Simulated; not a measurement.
# The cluster Ge₄+: structure and electronic state

Aim: characterise the cluster Ge₄+ as a doublet: its structure, frontier levels and distribution of charge and spin.

The runs use an electronic-structure code, Gaussian basis; UKS PBE0-D4/def2-TZVP.

Levels to be run: a search for the lowest solution at PBE0-D4/def2-SVP; a single point at PBE0-D4/def2-TZVP.

2 further runs of the same task are left out: 2 set aside as unsound or not needed. Runs told in other sessions of the task aren't counted.

## (1) The geometry

The doublet was relaxed beforehand with r2SCAN-D4/def2-SVP. At that level it is the lowest of the isomers that a small search found.

4 atoms, charge 1, spin multiplicity 2.

Atoms are counted from 1 here; the program's logs count them from 0.

Bond lengths: Ge1–Ge2 2.421 Å, Ge1–Ge3 2.421 Å, Ge1–Ge4 2.846 Å, Ge2–Ge4 2.421 Å, Ge3–Ge4 2.421 Å. Angles: Ge2–Ge1–Ge3 108.0°, Ge2–Ge1–Ge4 54.0°, Ge3–Ge1–Ge4 54.0°, Ge1–Ge2–Ge4 72.0°, Ge1–Ge3–Ge4 72.0°, Ge1–Ge4–Ge2 54.0°, Ge1–Ge4–Ge3 54.0°, Ge2–Ge4–Ge3 108.0°.

The ion is computed in the gas phase, without counter-ions or solvent.

Bonds by kind at the end (by distance):

| bond | count | shortest (Å) | longest (Å) |
| --- | --- | --- | --- |
| Ge–Ge | 5 | 2.421 | 2.846 |

## (2) Searching for the lowest solution, PBE0-D4/def2-SVP

start.molden holds the orbitals of an earlier run on this state, given as this run's starting guess.

File in.yaml:

```yaml
crystal:
  periodic: [false, false, false]
  atoms:
    - {symbol: Ge, position_ang: [-0.152452, 0.622200, -1.270473]}
    - {symbol: Ge, position_ang: [1.822578, 0.704763, 0.126465]}
    - {symbol: Ge, position_ang: [-1.822426, -0.705115, -0.126649]}
    - {symbol: Ge, position_ang: [0.152300, -0.621849, 1.270667]}
basis:
  gaussian: {orbitals: def2-SVP, initial_orbitals: start.molden}
total_charge: 1
magnetization: {spin_polarized: true, initial_magnetization: 1}
hamiltonian: {xc: pbe0, dispersion: d4}
output: {orbitals: {seedname: orbitals}}
```

On the command line:

```bash
$ dft run in.yaml --threads 4 --pin off --events-out ev --progress --plain --max-ram 4787MiB
```

The log of the run:

```text
Functional definition: PBE0
  name "PBE0"
  cite "Adamo & Barone, J. Chem. Phys. 110, 6158 (1999) doi:10.1063/1.478522"
  cite "Perdew, Burke & Ernzerhof, Phys. Rev. Lett. 77, 3865 (1996) doi:10.1103/PhysRevLett.77.3865"
  parent pbe
  parameter a = 0.25
  parameter kappa = 0.804
  parameter beta = 0.06672455060314922
  exchange = (1 - a)*pbe_x(kappa = kappa, mu = beta*pi^2/3) + a*exact_x
  correlation = pbe_c(beta = beta)
1256 factors; integrals over basis functions are off by at most 5.7e-4 eV
mean field evaluation 1: about -225964.3519 eV, gradient 4.7e1 eV
mean field evaluation 2: about -225976.6154 eV, gradient 2.0e1 eV
mean field evaluation 4: about -226001.8912 eV, gradient 9.5e0 eV
mean field evaluation 8: about -226009.1599 eV, gradient 8.1e-1 eV
mean field evaluation 16: about -226007.1077 eV, gradient 1.6e1 eV
mean field evaluation 32: about -226008.4048 eV, gradient 3.7e0 eV
mean field -226009.17847392 eV, -8305.6841143933 hartree, gradient 1.2e-5 eV, S^2 0.760022; 5 other end points of the search recorded, 0 dependent functions left out
reference -226009.17849552 eV, -8305.6841151871 hartree; 64, 63 occupied and 64, 65 virtual orbitals, 1256 factors
Total energy: -226009.37481774 eV, -8305.6913298955 hartree
```

It took 8.5 s on 4 threads of Arm Neoverse V2, shared host; peak memory 0.61 GiB.

Report: HOMO -11.43 eV, LUMO -9.10 eV (over both spins); ⟨S²⟩ 0.760 (pure: 0.75).

## (3) Single point, PBE0-D4/def2-TZVP

Edit in.yaml of step 2 so:

```diff
@@ -8,3 +8,3 @@
 basis:
-  gaussian: {orbitals: def2-SVP, initial_orbitals: start.molden}
+  gaussian: {orbitals: def2-TZVP, initial_orbitals: start.molden}
 total_charge: 1
@@ -12,2 +12,3 @@
 hamiltonian: {xc: pbe0, dispersion: d4}
+scf: {omitted_lower_state_checks: [starts]}
 output: {orbitals: {seedname: orbitals}}
```

The command is unchanged.

The log of the run:

```text
Functional definition: PBE0
  name "PBE0"
  cite "Adamo & Barone, J. Chem. Phys. 110, 6158 (1999) doi:10.1063/1.478522"
  cite "Perdew, Burke & Ernzerhof, Phys. Rev. Lett. 77, 3865 (1996) doi:10.1103/PhysRevLett.77.3865"
  parent pbe
  parameter a = 0.25
  parameter kappa = 0.804
  parameter beta = 0.06672455060314922
  exchange = (1 - a)*pbe_x(kappa = kappa, mu = beta*pi^2/3) + a*exact_x
  correlation = pbe_c(beta = beta)
these checks for a lower state are left out or cut short: starts
1310 factors; integrals over basis functions are off by at most 8.1e-4 eV
mean field evaluation 1: about -226035.9899 eV, gradient 1.5e2 eV
mean field evaluation 2: about -226037.5643 eV, gradient 2.6e0 eV
mean field evaluation 4: about -226037.6422 eV, gradient 2.0e-1 eV
mean field evaluation 8: about -226037.6426 eV, gradient 1.6e-5 eV
mean field -226037.64261496 eV, -8306.7301522829 hartree, gradient 1.2e-5 eV, S^2 0.760652; 0 other end points of the search recorded, 0 dependent functions left out
reference -226037.64263737 eV, -8306.7301531062 hartree; 64, 63 occupied and 128, 129 virtual orbitals, 1310 factors
Total energy: -226037.83895958 eV, -8306.7373678145 hartree
Checks for a lower state left out: starts
```

Run time: 7.5 s. Hardware: 4 threads of Arm Neoverse V2, shared host; peak memory 0.8 GiB.

HOMO -11.35 eV, LUMO -9.01 eV (over both spins); ⟨S²⟩ 0.761 (pure: 0.75).

Mulliken charges, from this run's orbitals:

| atom | value (e) |
| --- | --- |
| Ge1 | 0.19 |
| Ge2 | 0.31 |
| Ge3 | 0.31 |
| Ge4 | 0.19 |

Mulliken spin populations:

| atom | value (e) |
| --- | --- |
| Ge1 | 0.09 |
| Ge2 | 0.41 |
| Ge3 | 0.41 |
| Ge4 | 0.09 |

Largest Mayer bond orders: Ge1–Ge2 0.96; Ge1–Ge3 0.96; Ge2–Ge4 0.96; Ge3–Ge4 0.96; Ge1–Ge4 0.86; Ge2–Ge3 0.53.

## (4) Summary of results

| quantity | value |
| --- | --- |
| point group | D2h |
| commonest bond | Ge–Ge, 5 of mean length 2.506 Å |
| HOMO, LUMO at PBE0-D4/def2-TZVP (over both spins) | -11.35, -9.01 eV |
| ⟨S²⟩ | 0.761 |

**Reading.** No usable vibrations, so a minimum isn't proven. Whether this spin is the lowest isn't tested here.
